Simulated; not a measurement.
Rock-salt TiC was calculated with PBEsol (plane waves, PAW).

Settings: plane-wave cutoff 520 eV, 22×22×22 k mesh, Fermi–Dirac smearing 0.05 eV, no spin polarisation, scalar-relativistic PAW data made under PBE.

Cell (relaxed at this level):

TiC has the cubic space group Fm-3m (No. 225), the rock salt structure, Pearson symbol cF8. Cell: a = b = c = 4.2931 Å, α = β = γ = 90.00°. Ti on 4a has 6 C at 2.147 Å and 12 Ti at 3.036 Å. C on 4b is surrounded by 6 Ti at 2.147 Å (octahedral). (Neighbours: up to the widest gap in distance over summed covalent radii, below 1.35, at either atom; cation-cation and far metal-metal contacts left out.)
(The calculation used a cell of 2 atoms; values per cell refer to that cell.)

Estimate the bulk modulus and pressure derivative B′ of the bulk modulus that the calculation returns.


* **bulk modulus**: 267 GPa
* **pressure derivative B′ of the bulk modulus**: 4.0

The run finds no gap.

Measured, for comparison: bulk modulus 240 GPa (temperature not stated, no zero-point or thermal correction, our sources range from 235 to 268; as tabulated in Krasnenko and Brik (2013), arXiv:1306.3139). Computed (rounded) less measured: bulk modulus not scored (sources differ).

The computed numbers hold no vibrational or temperature effects.

Computing time: very roughly 70 core-seconds.
